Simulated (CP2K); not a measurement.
**CH3N (methanimine): wB97X/cc-pVTZ**

What is the energy change on altering one bond length of CH3N (methanimine) at wB97X/cc-pVTZ? 

Program for the calculation: CP2K 2026.2.

2 further runs of the same task are left out: 1 that didn't finish, 1 set aside as unsound or not needed.

**What was measured.**

NIST CCCBDB quotes, for the gas: dipole moment 2 D.

The runs below are set against these values where they give the same quantity.

## Step 1: The structure to begin with

CH3N: 5 atoms, total charge 0, spin state singlet. SMILES: `C=N`. The shape is that of a PBE0-D4/def2-TZVP optimisation.

Bond lengths: C1–N2 1.261 Å, C1–H3 1.096 Å, C1–H4 1.092 Å, N2–H5 1.021 Å. Angles: C1–N2–H5 111.0°, N2–C1–H3 124.9°, N2–C1–H4 118.8°, H3–C1–H4 116.3°.

## Step 2: A single-point energy at wB97X/cc-pVTZ

File calc.inp:

```
&GLOBAL
  PROJECT_NAME calc
  RUN_TYPE ENERGY
  PRINT_LEVEL MEDIUM
&END GLOBAL
&FORCE_EVAL
  METHOD QUICKSTEP
  &DFT
    BASIS_SET_FILE_NAME ./cc_pvtz.basis
    POTENTIAL_FILE_NAME POTENTIAL
    CHARGE 0
    MULTIPLICITY 1
    &QS
      METHOD GAPW
      EPS_DEFAULT 1.0E-10
    &END QS
    &MGRID
      CUTOFF 280
      REL_CUTOFF 50
      NGRIDS 4
    &END MGRID
    &POISSON
      PERIODIC NONE
      POISSON_SOLVER MULTIPOLE
    &END POISSON
    &SCF
      SCF_GUESS ATOMIC
      EPS_SCF 1.0E-07
      MAX_SCF 150
      ADDED_MOS 10
      &DIAGONALIZATION
        ALGORITHM STANDARD
      &END DIAGONALIZATION
      &MIXING
        METHOD DIRECT_P_MIXING
        ALPHA 0.4
      &END MIXING
    &END SCF
    &XC
      &XC_FUNCTIONAL
        &HYB_GGA_XC_WB97X
        &END HYB_GGA_XC_WB97X
      &END XC_FUNCTIONAL
      &HF
        FRACTION 1.0
        &SCREENING
          EPS_SCHWARZ 1.0E-10
          SCREEN_ON_INITIAL_P F
        &END SCREENING
        &INTERACTION_POTENTIAL
          POTENTIAL_TYPE MIX_CL
          SCALE_COULOMB 0.157706
          SCALE_LONGRANGE 0.842294
          OMEGA 0.3
        &END INTERACTION_POTENTIAL
        &MEMORY
          MAX_MEMORY 1050
        &END MEMORY
      &END HF
    &END XC
    &PRINT
      &MOMENTS
        PERIODIC F
        REFERENCE COM
        MAX_MOMENT 1
      &END MOMENTS
      &MO ON
        ENERGIES T
        OCCUPATION_NUMBERS T
        NDIGITS 6
        &EACH
          QS_SCF 0
        &END EACH
        ADD_LAST NUMERIC
      &END MO
      &LOWDIN ON
      &END LOWDIN
      &HIRSHFELD OFF
      &END HIRSHFELD
    &END PRINT
  &END DFT
  &SUBSYS
    &CELL
      ABC [angstrom] 8.7 9.8 7.6
      PERIODIC NONE
    &END CELL
    &COORD
      C      4.546300     4.447050     3.779600
      N      5.206700     5.487850     3.515700
      H      3.493300     4.432950     4.084300
      H      5.041000     3.476650     3.705400
      H      4.630200     6.323350     3.623000
    &END COORD
    &KIND C
      BASIS_SET cc-pVTZ
      POTENTIAL ALL
      LEBEDEV_GRID 194
      RADIAL_GRID 100
    &END KIND
    &KIND N
      BASIS_SET cc-pVTZ
      POTENTIAL ALL
      LEBEDEV_GRID 194
      RADIAL_GRID 100
    &END KIND
    &KIND H
      BASIS_SET cc-pVTZ
      POTENTIAL ALL
      LEBEDEV_GRID 194
      RADIAL_GRID 100
    &END KIND
  &END SUBSYS
&END FORCE_EVAL
```

The run is started by

```bash
$ OMP_NUM_THREADS=1 cp2k.psmp calc.inp > calc.out
```

Output:

```text
CP2K| version string:                                       CP2K version 2026.2
[...]
 GLOBAL| Method name                                                        CP2K
[...]
 GLOBAL| Run type                                                         ENERGY
[...]
 DFT| Spin restricted Kohn-Sham (RKS) calculation                            RKS
 DFT| Multiplicity                                                             1
[...]
 DFT| Charge                                                                   0
[...]
 FUNCTIONAL| HYB_GGA_XC_WB97X:
[...]
 QS| Method:                                                                GAPW
[...]
 QS| Density cutoff [a.u.]:                                                140.0
[...]
 QS| Relative density cutoff [a.u.]:                                        25.0
[...]
                             - Atoms:                                          5
[...]
                             - Spherical basis functions:                    102
[...]
 Number of electrons:                                                         16
[...]
     1 P_Mix/Diag. 0.40E+00    9.4     1.03337053       -94.9459958266 -9.49E+01
[...]
    17 DIIS/Diag.  0.19E-07    0.8     0.00000002       -94.6350380677 -8.53E-14
  *** SCF run converged in    17 steps ***
[...]
  Overlap energy of the core charge distribution:               0.00000431092490
  Self energy of the core charge distribution:                -81.14374523884399
  Core Hamiltonian energy:                                    -13.18063165377070
  Hartree energy:                                              29.65339818861349
  Exchange-correlation energy:                                 -3.11057788509963
  Hartree-Fock Exchange energy:                                -4.12549735181910
[...]
                     Mulliken Population Analysis
 #  Atom  Element  Kind  Atomic population                           Net charge
       1     C        1          6.121423                             -0.121423
       2     N        2          7.236853                             -0.236853
       3     H        3          0.911872                              0.088128
       4     H        3          0.882364                              0.117636
       5     H        3          0.847488                              0.152512
 # Total charge                             16.000000                 -0.000000
[...]
  Dipole moment [Debye]
    X= -0.1890262E+01 Y= -0.4283572E+00 Z=  0.5792864E+00  Total=      2.0229070
 ENERGY| Total FORCE_EVAL ( QS ) energy [hartree]            -94.635038067686878
[...]
```

Run time: 23 s. Hardware: 1 thread of Arm Neoverse V1, shared host; peak memory 0.5 GiB.

## Step 3: The distorted shape at the same level

File qs.inp:

```
&GLOBAL
 PROJECT qs
 RUN_TYPE ENERGY
 PRINT_LEVEL MEDIUM
&END

&FORCE_EVAL
 METHOD QUICKSTEP
 &DFT
  BASIS_SET_FILE_NAME ./cc_pvtz.basis
  POTENTIAL_FILE_NAME POTENTIAL
  CHARGE 0
  MULTIPLICITY 1
  &QS
   METHOD GAPW
   EPS_DEFAULT 1.0E-10
  &END
  ! real-space grids
  &MGRID
   CUTOFF 280
   REL_CUTOFF 50
   NGRIDS 4
  &END
  ! isolated system
  &POISSON
   PERIODIC NONE
   POISSON_SOLVER MULTIPOLE
  &END
  &SCF
   SCF_GUESS ATOMIC
   EPS_SCF 1.0E-07
   MAX_SCF 150
   ADDED_MOS 10
   &DIAGONALIZATION
    ALGORITHM STANDARD
   &END
   &MIXING
    METHOD DIRECT_P_MIXING
    ALPHA 0.4
   &END
  &END
  ! functional
  &XC
   &XC_FUNCTIONAL
    &HYB_GGA_XC_WB97X
    &END
   &END
   &HF
    FRACTION 1.0
    &SCREENING
     EPS_SCHWARZ 1.0E-10
     SCREEN_ON_INITIAL_P F
    &END
    &INTERACTION_POTENTIAL
     POTENTIAL_TYPE MIX_CL
     SCALE_COULOMB 0.157706
     SCALE_LONGRANGE 0.842294
     OMEGA 0.3
    &END
    &MEMORY
     MAX_MEMORY 1050
    &END
   &END
  &END
  &PRINT
   &MOMENTS
    PERIODIC F
    REFERENCE COM
    MAX_MOMENT 1
   &END
   &MO ON
    ENERGIES T
    OCCUPATION_NUMBERS T
    NDIGITS 6
    &EACH
     QS_SCF 0
    &END
    ADD_LAST NUMERIC
   &END
   &LOWDIN ON
   &END
   &HIRSHFELD OFF
   &END
  &END
 &END
 ! atoms, cell and kinds
 &SUBSYS
  &CELL
   ABC [angstrom] 8.9 10.2 7.6
   PERIODIC NONE
  &END
  &COORD
   C      4.547251     4.490947     3.819180
   N      5.405750     5.843953     3.476120
   H      3.494250     4.476847     4.123881
   H      5.041950     3.520547     3.744980
   H      4.829250     6.679453     3.583419
  &END
  &KIND C
   BASIS_SET cc-pVTZ
   POTENTIAL ALL
   LEBEDEV_GRID 194
   RADIAL_GRID 100
  &END
  &KIND N
   BASIS_SET cc-pVTZ
   POTENTIAL ALL
   LEBEDEV_GRID 194
   RADIAL_GRID 100
  &END
  &KIND H
   BASIS_SET cc-pVTZ
   POTENTIAL ALL
   LEBEDEV_GRID 194
   RADIAL_GRID 100
  &END
 &END
&END
```

The run is started by

```bash
$ OMP_NUM_THREADS=1 cp2k.psmp -i qs.inp -o qs.out
```

Output:

```text
CP2K| version string:                                       CP2K version 2026.2
[...]
 GLOBAL| Method name                                                        CP2K
[...]
 GLOBAL| Run type                                                         ENERGY
[...]
 DFT| Spin restricted Kohn-Sham (RKS) calculation                            RKS
 DFT| Multiplicity                                                             1
[...]
 DFT| Charge                                                                   0
[...]
 FUNCTIONAL| HYB_GGA_XC_WB97X:
[...]
 QS| Method:                                                                GAPW
[...]
 QS| Density cutoff [a.u.]:                                                140.0
[...]
 QS| Relative density cutoff [a.u.]:                                        25.0
[...]
                             - Atoms:                                          5
[...]
                             - Spherical basis functions:                    102
[...]
 Number of electrons:                                                         16
[...]
     1 P_Mix/Diag. 0.40E+00    9.3     0.98927831       -94.3918215152 -9.44E+01
[...]
    19 DIIS/Diag.  0.61E-07    0.8     0.00000009       -94.5325597227 -2.56E-13
  *** SCF run converged in    19 steps ***
[...]
  Overlap energy of the core charge distribution:               0.00000173371400
  Self energy of the core charge distribution:                -81.14374523884399
  Core Hamiltonian energy:                                    -13.80565115709538
  Hartree energy:                                              30.34505040064116
  Exchange-correlation energy:                                 -2.96666512593354
  Hartree-Fock Exchange energy:                                -4.06666608639473
[...]
                     Mulliken Population Analysis
 #  Atom  Element  Kind  Atomic population                           Net charge
       1     C        1          6.155117                             -0.155117
       2     N        2          7.306592                             -0.306592
       3     H        3          0.856679                              0.143321
       4     H        3          0.845999                              0.154001
       5     H        3          0.835613                              0.164387
 # Total charge                             16.000000                 -0.000000
[...]
  Dipole moment [Debye]
    X= -0.2117508E+01 Y= -0.8922793E+00 Z=  0.6797459E+00  Total=      2.3962593
 ENERGY| Total FORCE_EVAL ( QS ) energy [hartree]            -94.532559722708100
[...]
```

It took 26 s on 1 thread of Arm Neoverse V1, shared host; peak memory 0.52 GiB.

## Step 4: What came out

At wB97X/cc-pVTZ:

| quantity | value |
| --- | --- |
| first shape: total energy | -94.63504 Eh |
| first shape: dipole moment | 2.02 D |
| first shape: HOMO energy | -10.21 eV |
| first shape: LUMO energy | 2.08 eV |
| first shape: HOMO–LUMO gap | 12.29 eV |
| distorted shape: total energy | -94.53256 Eh |
| distorted shape: dipole moment | 2.40 D |
| distorted shape: HOMO energy | -10.14 eV |
| distorted shape: LUMO energy | -0.09 eV |
| distorted shape: HOMO–LUMO gap | 10.05 eV |
| energy change with the C1–N2 bond stretched from 1.261 to 1.639 Å | 2.789 eV |

With the C1–N2 bond stretched from 1.261 to 1.639 Å the energy rises by 2.79 eV (64 kcal/mol). The first shape isn't relaxed at this level, so the change isn't measured from a minimum. The measured dipole moment is 2.00 D (NIST CCCBDB); the computed value is 0.02 D (1.1 %) too high.
